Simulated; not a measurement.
A short materials screen. When phonons scatter at every half wavelength, the thermal conductivity falls to a floor that sound speeds and atom density alone fix.

α-quartz SiO2 serves as the reference. High-temperature limit of the Cahill–Pohl model. A layer 20 nm thick carries 3 GW/m².

Computed with a plane-wave PAW program. v_l, v_t, Young's modulus: r²SCAN, elastic tensor, Hill average; volume per atom: r²SCAN, relaxed cell; gap: r²SCAN.

Model phases, started by placing the elements on a structure type or from a typed cell, with no claim that they are known: 4H-AlN. Runs started from generated or typed cells of the structure named: NaCl; MgS; BP. Not checked to be the ambient phase: SiC (P6₃mc, hP16). Spin–orbit coupling is left out unless named; in separate runs it moves the gap by CsBr −0.17 eV (r²SCAN), KBr −0.16 eV (r²SCAN); it moves the gap of AgCl by under 0.05 eV.

Model: κ_min = k_B n^(2/3)(v_l + 2v_t)/2.48 = 0.5567 (v_l + 2v_t)/V^(2/3); drop = flux × thickness/κ_min; relative value = κ_min/κ_min,ref.

| crystal | v_l (km/s) | v_t (km/s) | V (Å³/atom) | Young's modulus (GPa) | E_g (eV) | measured κ near 300 K (W/(m·K)) | κ_min (W/(m·K)) | temperature drop (K) | κ_min (relative) |
|---|---|---|---|---|---|---|---|---|---|
| NaCl (rock salt) | 4.78 | 2.79 | 22.04 | 42.5 | 5.97 | 7.10 | 0.734 | 82 | 0.50 |
| CaO (rock salt) | 8.18 | 4.93 | 13.78 | 199 | 4.20 | – | 1.747 | 34 | 1.19 |
| MgS (rock salt) | 7.67 | 4.65 | 17.61 | 139 | 3.46 | – | 1.396 | 43 | 0.95 |
| AgCl (rock salt) | 3.32 | 1.22 | 21.31 | 23.8 | 1.48 | 1 | 0.417 | 140 | 0.28 |
| NaF (rock salt) | 5.95 | 3.51 | 12.12 | 87.3 | 7.28 | – | 1.368 | 44 | 0.93 |
| CsBr (CsCl type) | 2.52 | 1.45 | 40.41 | 23.1 | 5.19 | – | 0.256 | 230 | 0.25 |
| α-quartz SiO2, reference | 6.07 | 4.09 | 12.62 | 95.7 | 6.60 | – | 1.464 | 41 | 1.00 |
| BP (zinc blende) | 11.62 | 7.65 | 11.67 | 389 | 1.41 | – | 2.913 | 21 | 1.99 |
| SiC (P6₃mc, hP16) | 12.43 | 7.93 | 10.33 | 469 | 2.13 | – | 3.320 | 18 | 2.27 |
| KF (rock salt) | 4.82 | 2.66 | 18.80 | 46.4 | 6.91 | – | 0.798 | 75 | 0.55 |
| KBr (rock salt) | 3.17 | 1.78 | 36.08 | 22.0 | 5.07 | 3.40 | 0.343 | 170 | 0.23 |
| 4H-AlN | 10.90 | 6.38 | 10.42 | 329 | 4.67 | – | 2.761 | 22 | 1.89 |

Problem. One entry in the column «κ_min (relative)» was worked out wrongly. Which, and what should it be?

Solution. The row of CsBr shows 0.25. From its own inputs, relative κ_min: 0.256/1.464 = 0.17. The other rows agree with the rules.

With the correction: By relative κ_min (lowest first): CsBr (0.17 ± 0.0039), KBr (0.23 ± 0.0052), AgCl (0.28 ± 0.0064), NaCl (0.50 ± 0.011), KF (0.55 ± 0.012), NaF (0.93 ± 0.021) ≈ MgS (0.95 ± 0.021), α-quartz SiO2 (1.00 ± 0.022), CaO (1.19 ± 0.027), 4H-AlN (1.89 ± 0.042), BP (1.99 ± 0.045), SiC (P6₃mc, hP16) (2.27 ± 0.051). The ± follows from allowances picked for this note (v_l 3 %, v_t 3 %, volume per atom 1 %), carried to first order and added in quadrature, each row's own inputs moving alone; ≈ joins neighbours closer than their two ± added in quadrature. On this figure 7 of 11 candidates do clearly better than the reference.

κ_min estimates the floor for disordered forms near or above the Debye temperature; it is no prediction for the crystal, which as a rule conducts more, and far more where bonds are stiff. Only crystals with gaps over 1.2 eV at this level were drawn, so that electrons carry little heat when undoped. Where several phases of a formula are at hand, those over 0.1 eV/atom above the lowest were not drawn (by r²SCAN where it compared them, else by the largest value; a layered or molecular lowest phase counts only with a dispersion term); other phases could lie lower still. Crystals of Pb, Bi, Tl or Hg, those whose gap spin–orbit coupling moves by over 0.3 eV, and those of Te, I or Sb with no such test at hand were not drawn. The rows are a sample and no shortlist: familiar crystals first, some related and some not, whatever their agreement with measurement; tables with many equal figures were not kept. Limits of the draw: no hydrogen; for moduli and speeds, an anisotropy index under 2.5, no layered crystals; no unfamiliar magnets, and cubic perovskites only if shown or known to be stable. As a rule kept out of such tables: 4f compounds, open-shell compounds run without a Hubbard term, cells found unstable in the tests at hand, cells close to a higher symmetry, and runs set to a pressure or over 12 % in volume from the crystal's fullest run. A dash marks a value that is not given here.

A measured value of the kinds listed is shown where the reference table holds a checked lead value of that kind for the structure, not marked there as doubtful, approximate or recalled, whatever its agreement with ours; values from the Materials Project, the COD, web pages and sources after 2024 are not used, and direct gaps only where our runs find the gap direct. Measured values: NaCl κ near 300 K (lattice; room temperature; 300 K), AgCl κ near 300 K (lattice; room temperature; 300 K), KBr κ near 300 K (lattice; room temperature; 300 K), as given in Toher et al. 2017, arXiv:1611.05714. Differences from them hold thermal and zero-point effects unless the basis says static lattice.
